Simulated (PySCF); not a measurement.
# C3H5F3: NMR shifts at several levels of theory

Aim: compute the NMR shifts of C3H5F3 (`CCC(F)(F)F`) at several levels, and see how far they spread and what each costs.

Programs: PySCF 2.14.0, with density-fitted response routines of our own. Each step states its level of theory. These are calculated values for one molecule in the gas phase, unless marked as measured. Atoms count from 0, in the outputs and in this text.

**The experiment to reproduce.**

Wikipedia, Fluorine-19 nuclear magnetic resonance spectroscopy reports: 19F shift of F3, F4, F5 against CFCl3 (phase not stated) -70 ppm.

How close the calculation comes is told below.

## Step 1: Starting geometry

11 atoms, charge 0, multiplicity 1; geometry from: MMFF94s.

Bonds of the start (Å): C0–C1 1.52, C1–C2 1.51, C2–F3 1.35, C2–F4 1.35, C2–F5 1.35, C0–H6 1.09, C0–H7 1.09, C0–H8 1.09, C1–H9 1.10, C1–H10 1.10.

## Step 2: Relaxing the molecule at PBE0-D3(BJ)/def2-SVP

What the job is given:

```
{"job": {"xc": "PBE0", "basis": "def2-SVP", "d3": "d3bj", "grid": 1, "kind": "geom"}, "charge": 0, "multiplicity": 1}
C     -1.257462     0.234440     0.387023
C     -0.035070    -0.626686     0.117447
C      1.222328     0.201990    -0.021529
F      1.124830     1.076219    -1.045405
F      2.289323    -0.592024    -0.260249
F      1.476636     0.902835     1.103748
H     -1.141515     0.802200     1.315714
H     -1.427253     0.943045    -0.429869
H     -2.149207    -0.392995     0.482372
H      0.090707    -1.344503     0.935374
H     -0.193317    -1.204521    -0.799696
```

The log of the run:

```text
step   0  E = -416.14869902  max force = 0.012760
step   1  E = -416.14941027  max force = 0.004050
step   2  E = -416.14967217  max force = 0.000972
step   3  E = -416.14978946  max force = 0.001041
step   4  E = -416.14985072  max force = 0.001302
step   5  E = -416.14989237  max force = 0.000717
step   6  E = -416.14990344  max force = 0.000172
optimisation converged
```

Wall time 44 s (1 thread, shared host).

Step by step:

```tsv
step	energy from step 0 (eV)	largest force component (eV/Å)
0	0.0000	0.6561
1	-0.0194	0.2083
2	-0.0265	0.0500
3	-0.0297	0.0535
4	-0.0313	0.0670
5	-0.0325	0.0369
6	-0.0328	0.0088
```

Distances of close pairs at the start and the end, largest changes first:

```tsv
bond	before (Å)	after (Å)	change (Å)
C2–F4	1.351	1.337	-0.014
C2–F3	1.350	1.339	-0.011
C2–F5	1.350	1.339	-0.011
C1–C2	1.512	1.505	-0.007
C1–H9	1.095	1.101	+0.005
C0–H6	1.095	1.100	+0.005
C1–H10	1.095	1.101	+0.005
C0–H7	1.095	1.100	+0.005
```

The final coordinates are the input of the step that follows.

```tsv
at the end point	value
point group (found at 0.08 Å tolerance)	Cs
rotational constants (GHz, main isotopes)	5.256, 2.772, 2.746
dipole moment (D)	2.21
```

## Step 3: Nuclear shieldings: PBE0/cc-pVDZ

What the job is given:

```
{"job": {"kind": "nmr", "xc": "PBE0", "basis": "cc-pVDZ", "pop": true}, "charge": 0, "multiplicity": 1}
C     -1.244701     0.192363     0.532704
C     -0.062591    -0.595289    -0.002980
C      1.203261     0.216186    -0.075293
F      1.059113     1.292799    -0.857896
F      2.216334    -0.503244    -0.569322
F      1.577569     0.655268     1.132873
H     -1.036993     0.577950     1.541444
H     -1.474852     1.048793    -0.117418
H     -2.138918    -0.443496     0.589700
H      0.158838    -1.468615     0.629413
H     -0.257058    -0.972718    -1.018305
```

With the program's defaults for keys left out, this is: GIAO PBE0/cc-pVDZ NMR shielding, non-relativistic, gas phase.

The log of the run:

```text
coarse grid: 9616 points
cycle   1  E = -416.3382880186  dE =  8.028e-01  |g| = 8.744e-01  |ddm| = 5.618e+00
cycle   2  E = -416.2253137581  dE =  1.130e-01  |g| = 1.229e+00  |ddm| = 2.740e+00
cycle   3  E = -416.4716504199  dE = -2.463e-01  |g| = 5.747e-02  |ddm| = 1.588e+00
cycle   4  E = -416.4722169420  dE = -5.665e-04  |g| = 2.972e-02  |ddm| = 1.394e-01
cycle   5  E = -416.4724324361  dE = -2.155e-04  |g| = 3.259e-03  |ddm| = 5.152e-02
cycle   6  E = -416.4724348889  dE = -2.453e-06  |g| = 7.617e-04  |ddm| = 5.675e-03
final grid: 95296 points
cycle   7  E = -416.4776054234  dE = -2.830e-05  |g| = 8.160e-03  |ddm| = 4.662e-02
cycle   8  E = -416.4775967832  dE =  8.640e-06  |g| = 1.076e-02  |ddm| = 2.652e-02
cycle   9  E = -416.4776196643  dE = -2.288e-05  |g| = 5.893e-04  |ddm| = 1.458e-02
cycle  10  E = -416.4776197283  dE = -6.404e-08  |g| = 2.118e-04  |ddm| = 1.157e-03
cycle  11  E = -416.4776197373  dE = -8.950e-09  |g| = 2.319e-05  |ddm| = 3.229e-04
cycle  12  E = -416.4776197374  dE = -1.008e-10  |g| = 8.188e-06  |ddm| = 4.007e-05
converged SCF energy = -416.4776197374

GIAO shielding tensors (ppm)
atom      isotropic    diamagn.    paramagn.     s11        s22        s33       span
  0 C      187.770     245.817     -58.047    180.350    185.328    197.632     17.282
  1 C      166.063     249.417     -83.353    151.656    162.165    184.369     32.713
  2 C       68.752     247.595    -178.843     65.410     67.963     72.882      7.473
  3 F      287.146     473.417    -186.271    204.086    301.218    356.134    152.048
  4 F      275.952     470.605    -194.653    195.246    280.284    352.325    157.079
  5 F      286.860     472.432    -185.571    203.703    299.793    357.086    153.383
  6 H       30.294      29.945       0.349     25.764     29.101     36.017     10.252
  7 H       30.289      30.278       0.011     25.769     29.011     36.087     10.318
  8 H       30.472      28.850       1.621     26.208     27.776     37.432     11.224
  9 H       29.715      30.577      -0.862     25.616     29.011     34.517      8.901
 10 H       29.713      31.125      -1.412     25.598     29.019     34.520      8.922
```

It took 14 s on 1 thread, shared host.

Shifts follow as δ = σ(reference) − σ, with reference shieldings (ppm) from runs at the same level and on the same kind of geometry: 1H TMS 31.29, 13C TMS 196.8, 19F CFCl3 200.9. The references are single molecules in the gas phase, so shifts against H2O, NH3, PH3, H3PO4 or CFCl3 are not on the usual liquid scales and can be off by tens of ppm. Atoms listed in one row are averaged.

```tsv
atoms	environment	σ (ppm)	δ (ppm)	measured
C2	CF3 carbon	68.8	128.0	–
C1	sp3 CH2	166.1	30.7	–
C0	methyl carbon	187.8	9.0	–
H9, H10	hydrogen on an sp3 CH2	29.71	1.58	–
H6, H7, H8	hydrogen on a methyl carbon	30.35	0.94	–
F3, F4, F5	fluorine of a CF3 group	283.3	-82.4	-70.0
```

Measured values: Wikipedia, Fluorine-19 nuclear magnetic resonance spectroscopy, against CFCl3.

Charges from the same density, by scheme (e):

```tsv
atoms	Mulliken	IAO	Hirshfeld	ESP fit
C0	-0.10	-0.42	-0.11	-0.23
C1	-0.15	-0.30	-0.09	-0.07
C2	0.47	0.81	0.25	0.49
F3, F4, F5	-0.17	-0.28	-0.09	-0.18
```

Mayer bond orders: C0–C1 1.08, C1–C2 1.04, C2–F3 1.15, C2–F4 1.15, C2–F5 1.15.

## Step 4: Nuclear shieldings: PBE0/cc-pVTZ

The job, as its differences from that of step 3:

```diff
@@ -1,2 +1,2 @@
-{"job": {"kind": "nmr", "xc": "PBE0", "basis": "cc-pVDZ", "pop": true}, "charge": 0, "multiplicity": 1}
+{"job": {"kind": "nmr", "xc": "PBE0", "basis": "cc-pVTZ", "pop": true}, "charge": 0, "multiplicity": 1}
 C     -1.244701     0.192363     0.532704
```

With the program's defaults for keys left out, this is: GIAO PBE0/cc-pVTZ NMR shielding, non-relativistic, gas phase.

The log of the run:

```text
coarse grid: 9616 points
cycle   1  E = -416.4890255818  dE =  7.667e-01  |g| = 8.838e-01  |ddm| = 6.127e+00
cycle   2  E = -416.3733820949  dE =  1.156e-01  |g| = 1.285e+00  |ddm| = 2.346e+00
cycle   3  E = -416.6152794384  dE = -2.419e-01  |g| = 6.007e-02  |ddm| = 1.360e+00
cycle   4  E = -416.6158014567  dE = -5.220e-04  |g| = 3.631e-02  |ddm| = 1.495e-01
cycle   5  E = -416.6160922995  dE = -2.908e-04  |g| = 3.751e-03  |ddm| = 5.694e-02
cycle   6  E = -416.6160952198  dE = -2.920e-06  |g| = 7.193e-04  |ddm| = 5.466e-03
final grid: 95296 points
cycle   7  E = -416.6140454424  dE = -8.352e-05  |g| = 7.877e-03  |ddm| = 8.701e-02
cycle   8  E = -416.6140380720  dE =  7.370e-06  |g| = 1.031e-02  |ddm| = 2.460e-02
cycle   9  E = -416.6140575389  dE = -1.947e-05  |g| = 7.110e-04  |ddm| = 1.296e-02
cycle  10  E = -416.6140576020  dE = -6.314e-08  |g| = 3.087e-04  |ddm| = 1.255e-03
cycle  11  E = -416.6140576199  dE = -1.788e-08  |g| = 4.291e-05  |ddm| = 4.550e-04
cycle  12  E = -416.6140576202  dE = -3.330e-10  |g| = 1.157e-05  |ddm| = 6.510e-05
converged SCF energy = -416.6140576202

GIAO shielding tensors (ppm)
atom      isotropic    diamagn.    paramagn.     s11        s22        s33       span
  0 C      179.466     243.778     -64.312    172.502    176.083    189.812     17.311
  1 C      157.205     248.195     -90.991    143.924    152.772    174.918     30.994
  2 C       53.938     239.279    -185.342     50.524     52.550     58.738      8.214
  3 F      267.629     471.665    -204.036    175.467    279.067    348.355    172.888
  4 F      255.291     468.643    -213.353    166.890    254.145    344.836    177.945
  5 F      267.364     470.646    -203.283    175.147    277.688    349.256    174.109
  6 H       30.169      29.818       0.351     25.665     28.930     35.911     10.246
  7 H       30.166      29.970       0.196     25.678     28.840     35.981     10.303
  8 H       30.342      29.477       0.865     25.989     27.609     37.427     11.438
  9 H       29.432      30.681      -1.249     25.240     28.808     34.247      9.007
 10 H       29.432      30.993      -1.562     25.232     28.813     34.251      9.019
```

It took 43 s on 1 thread, shared host.

In short: δ C2 133.4, C1 30.1, C0 7.8, F3 -80.8, H9 1.86, H6 1.07 ppm (means over like atoms).

## Step 5: Shielding tensors: PBE0/aug-cc-pVDZ

The job, as its differences from that of step 4:

```diff
@@ -1,2 +1,2 @@
-{"job": {"kind": "nmr", "xc": "PBE0", "basis": "cc-pVTZ", "pop": true}, "charge": 0, "multiplicity": 1}
+{"job": {"kind": "nmr", "xc": "PBE0", "basis": "aug-cc-pVDZ", "pop": true}, "charge": 0, "multiplicity": 1}
 C     -1.244701     0.192363     0.532704
```

Method: GIAO PBE0/aug-cc-pVDZ NMR shielding, non-relativistic, gas phase.

The log of the run:

```text
coarse grid: 9616 points
cycle   1  E = -416.3876460389  dE =  7.970e-01  |g| = 8.100e-01  |ddm| = 6.526e+00
cycle   2  E = -416.2889175345  dE =  9.873e-02  |g| = 1.152e+00  |ddm| = 2.680e+00
cycle   3  E = -416.5043399842  dE = -2.154e-01  |g| = 5.873e-02  |ddm| = 1.570e+00
cycle   4  E = -416.5049113778  dE = -5.714e-04  |g| = 2.926e-02  |ddm| = 1.496e-01
cycle   5  E = -416.5051106361  dE = -1.993e-04  |g| = 3.307e-03  |ddm| = 5.624e-02
cycle   6  E = -416.5051132002  dE = -2.564e-06  |g| = 4.569e-04  |ddm| = 6.512e-03
final grid: 95296 points
cycle   7  E = -416.5102713559  dE = -3.386e-05  |g| = 8.124e-03  |ddm| = 1.145e-01
cycle   8  E = -416.5102622505  dE =  9.105e-06  |g| = 1.089e-02  |ddm| = 3.104e-02
cycle   9  E = -416.5102854646  dE = -2.321e-05  |g| = 6.559e-04  |ddm| = 1.558e-02
cycle  10  E = -416.5102855425  dE = -7.782e-08  |g| = 2.215e-04  |ddm| = 1.341e-03
cycle  11  E = -416.5102855519  dE = -9.468e-09  |g| = 3.438e-05  |ddm| = 3.983e-04
cycle  12  E = -416.5102855521  dE = -2.151e-10  |g| = 1.345e-05  |ddm| = 7.840e-05
converged SCF energy = -416.5102855521

GIAO shielding tensors (ppm)
atom      isotropic    diamagn.    paramagn.     s11        s22        s33       span
  0 C      187.161     208.811     -21.650    180.638    184.242    196.604     15.966
  1 C      164.775     222.516     -57.741    151.221    161.469    181.635     30.414
  2 C       67.489     234.035    -166.546     64.858     66.777     70.833      5.976
  3 F      275.545     471.167    -195.622    188.116    286.012    352.507    164.391
  4 F      265.827     474.785    -208.957    180.847    265.200    351.435    170.588
  5 F      275.305     471.649    -196.344    187.943    284.723    353.250    165.307
  6 H       30.197      25.939       4.259     25.753     28.986     35.853     10.100
  7 H       30.196      26.044       4.151     25.771     28.895     35.920     10.149
  8 H       30.340      26.461       3.879     25.991     27.707     37.322     11.331
  9 H       29.421      26.986       2.435     25.248     28.764     34.253      9.005
 10 H       29.423      27.134       2.289     25.244     28.767     34.257      9.013
```

Run time: 29 s. Hardware: 1 thread, shared host.

In short: δ C2 127.6, C1 30.3, C0 8.0, F3 -78.1, H9 1.97, H6 1.15 ppm (means over like atoms).

## Step 6: Shielding tensors: PBE0/IGLO-III

The job, as its differences from that of step 5:

```diff
@@ -1,2 +1,2 @@
-{"job": {"kind": "nmr", "xc": "PBE0", "basis": "aug-cc-pVDZ", "pop": true}, "charge": 0, "multiplicity": 1}
+{"job": {"kind": "nmr", "xc": "PBE0", "basis": "IGLO-III", "pop": true}, "charge": 0, "multiplicity": 1}
 C     -1.244701     0.192363     0.532704
```

Method: GIAO PBE0/IGLO-III NMR shielding, non-relativistic, gas phase.

The log of the run:

```text
coarse grid: 9616 points
cycle   1  E = -416.5029657622  dE =  7.813e-01  |g| = 8.891e-01  |ddm| = 2.190e+00
cycle   2  E = -416.3840568126  dE =  1.189e-01  |g| = 1.298e+00  |ddm| = 7.692e-01
cycle   3  E = -416.6311367655  dE = -2.471e-01  |g| = 6.200e-02  |ddm| = 4.258e-01
cycle   4  E = -416.6316434632  dE = -5.067e-04  |g| = 3.910e-02  |ddm| = 4.585e-02
cycle   5  E = -416.6319766099  dE = -3.331e-04  |g| = 3.772e-03  |ddm| = 1.926e-02
cycle   6  E = -416.6319794104  dE = -2.801e-06  |g| = 6.567e-04  |ddm| = 1.951e-03
final grid: 95296 points
cycle   7  E = -416.6410074054  dE = -1.051e-04  |g| = 7.363e-03  |ddm| = 5.477e-02
cycle   8  E = -416.6410011766  dE =  6.229e-06  |g| = 9.519e-03  |ddm| = 7.342e-03
cycle   9  E = -416.6410180849  dE = -1.691e-05  |g| = 7.278e-04  |ddm| = 3.738e-03
cycle  10  E = -416.6410181396  dE = -5.468e-08  |g| = 3.764e-04  |ddm| = 4.041e-04
cycle  11  E = -416.6410181647  dE = -2.508e-08  |g| = 5.258e-05  |ddm| = 1.642e-04
cycle  12  E = -416.6410181652  dE = -4.927e-10  |g| = 1.364e-05  |ddm| = 2.905e-05
converged SCF energy = -416.6410181652

GIAO shielding tensors (ppm)
atom      isotropic    diamagn.    paramagn.     s11        s22        s33       span
  0 C      175.804     247.810     -72.007    168.397    172.479    186.534     18.137
  1 C      152.385     252.062     -99.677    138.160    148.187    170.808     32.648
  2 C       47.995     249.316    -201.321     44.119     46.424     53.443      9.324
  3 F      260.444     464.963    -204.519    166.812    271.252    343.269    176.456
  4 F      249.550     462.102    -212.552    158.883    248.141    341.625    182.741
  5 F      260.105     463.585    -203.480    166.510    269.749    344.055    177.545
  6 H       30.216      29.471       0.745     25.698     29.014     35.936     10.238
  7 H       30.214      29.830       0.384     25.715     28.923     36.004     10.289
  8 H       30.405      28.332       2.073     26.022     27.743     37.449     11.427
  9 H       29.426      30.007      -0.581     25.198     28.820     34.260      9.062
 10 H       29.428      30.540      -1.112     25.194     28.823     34.266      9.072
```

Wall time 45 s (1 thread, shared host).

Key values: δ C2 135.8, C1 31.4, C0 8.0, F3 -82.1, H9 1.95, H6 1.10 ppm (means over like atoms).

## Step 7: Shielding tensors: PBE0/pcSseg-0

The job, as its differences from that of step 6:

```diff
@@ -1,2 +1,2 @@
-{"job": {"kind": "nmr", "xc": "PBE0", "basis": "IGLO-III", "pop": true}, "charge": 0, "multiplicity": 1}
+{"job": {"kind": "nmr", "xc": "PBE0", "basis": "pcSseg-0", "pop": true}, "charge": 0, "multiplicity": 1}
 C     -1.244701     0.192363     0.532704
```

With the program's defaults for keys left out, this is: GIAO PBE0/pcSseg-0 NMR shielding, non-relativistic, gas phase.

The log of the run:

```text
coarse grid: 9616 points
cycle   1  E = -415.4398564703  dE =  7.692e-01  |g| = 8.043e-01  |ddm| = 3.074e+00
cycle   2  E = -415.3389271901  dE =  1.009e-01  |g| = 1.175e+00  |ddm| = 1.712e+00
cycle   3  E = -415.5726628994  dE = -2.337e-01  |g| = 4.254e-02  |ddm| = 9.210e-01
cycle   4  E = -415.5729768203  dE = -3.139e-04  |g| = 2.383e-02  |ddm| = 6.020e-02
cycle   5  E = -415.5731026164  dE = -1.258e-04  |g| = 1.215e-03  |ddm| = 2.526e-02
cycle   6  E = -415.5731029708  dE = -3.544e-07  |g| = 3.785e-04  |ddm| = 1.777e-03
final grid: 95296 points
cycle   7  E = -415.4939398658  dE = -1.447e-05  |g| = 4.316e-03  |ddm| = 1.705e-02
cycle   8  E = -415.4939398414  dE =  2.436e-08  |g| = 4.289e-03  |ddm| = 8.045e-03
cycle   9  E = -415.4939442103  dE = -4.369e-06  |g| = 5.268e-04  |ddm| = 4.210e-03
cycle  10  E = -415.4939442514  dE = -4.114e-08  |g| = 9.254e-05  |ddm| = 5.423e-04
cycle  11  E = -415.4939442525  dE = -1.049e-09  |g| = 3.697e-05  |ddm| = 1.024e-04
cycle  12  E = -415.4939442527  dE = -2.666e-10  |g| = 3.014e-06  |ddm| = 3.664e-05
converged SCF energy = -415.4939442527

GIAO shielding tensors (ppm)
atom      isotropic    diamagn.    paramagn.     s11        s22        s33       span
  0 C      184.346     245.828     -61.483    176.494    181.661    194.883     18.389
  1 C      160.740     248.104     -87.364    144.474    153.035    184.712     40.239
  2 C       43.917     244.536    -200.619     41.844     44.053     45.853      4.010
  3 F      272.244     476.489    -204.245    177.410    297.517    341.805    164.395
  4 F      264.100     473.115    -209.015    172.251    285.947    334.101    161.850
  5 F      272.241     475.620    -203.378    177.284    296.181    343.259    165.975
  6 H       31.276      28.436       2.840     26.418     30.179     37.231     10.814
  7 H       31.258      28.298       2.960     26.422     30.072     37.281     10.858
  8 H       31.555      28.675       2.880     26.846     28.597     39.221     12.376
  9 H       30.664      29.684       0.980     26.113     29.998     35.880      9.767
 10 H       30.660      29.531       1.128     26.087     30.011     35.881      9.794
```

Wall time 7.2 s (1 thread, shared host).

In short: δ C2 149.6, C1 32.8, C0 9.2, F3 -91.2, H9 2.17, H6 1.47 ppm (means over like atoms).

## Step 8: Comparing the runs: NMR shifts

Shifts (ppm), means over like atoms, with basis size and wall time (the measured row can stand on another reference than the computed rows):

```tsv
run	C2	C1	C0	H9	H6	F3	functions	time
PBE0/cc-pVDZ	128.0	30.7	9.0	1.58	0.94	-82.4	109	14 s
PBE0/cc-pVTZ	133.4	30.1	7.8	1.86	1.07	-80.8	250	43 s
PBE0/aug-cc-pVDZ	127.6	30.3	8.0	1.97	1.15	-78.1	183	29 s
PBE0/IGLO-III	135.8	31.4	8.0	1.95	1.10	-82.1	260	45 s
PBE0/pcSseg-0	149.6	32.8	9.2	2.17	1.47	-91.2	64	7.2 s
measured	–	–	–	–	–	-70.0	–	–
```

Measured: Wikipedia, Fluorine-19 nuclear magnetic resonance spectroscopy.

## Step 9: Results

```
                                                                quantity                  value
                                                             point group                     Cs
                                    rotational constants (main isotopes)   5.26, 2.77, 2.75 GHz
                                   13C shifts against TMS (PBE0/cc-pVDZ)   128.0, 30.7, 9.0 ppm
   1H shifts against TMS (PBE0/cc-pVDZ, means over atoms taken as alike)         1.58, 0.94 ppm
19F shifts against CFCl3 (PBE0/cc-pVDZ, means over atoms taken as alike)              -82.4 ppm
                                measured, and computed on the same scale  F3 δ -70.0, -82.4 ppm
                                                range of the shift of C2     127.6 to 149.6 ppm
```

**Reading.** Single values in the summary come from the first run of each kind that ended normally (PBE0/cc-pVDZ), which need not be the best level. The optimisation took 6 steps and gained 0.033 eV; among the close pairs (by a distance rule), C2–F4 changed most, from 1.351 to 1.337 Å. No frequency check was run at this level, so the end point may be a saddle. At PBE0/cc-pVDZ: The widest tensor belongs to F3, F4, F5: span 154 ppm, with a paramagnetic part of -189 ppm. The one measured 19F shift is missed by -12.4 ppm (computed less measured, unscaled). Vibration, temperature and solvent are missing from the calculation, and it holds one conformer, so part of the miss against the measured shifts is not the functional's. Across the 5 runs the shift of C2 moves most, between 127.6 (PBE0/aug-cc-pVDZ) and 149.6 ppm (PBE0/pcSseg-0). For the one measured 19F shift, PBE0/aug-cc-pVDZ misses least (8.1 ppm, 29 s) and PBE0/pcSseg-0 most (21.2 ppm, 7.2 s). One molecule ranks no method: errors cancel, and vibration and temperature are missing from all runs.
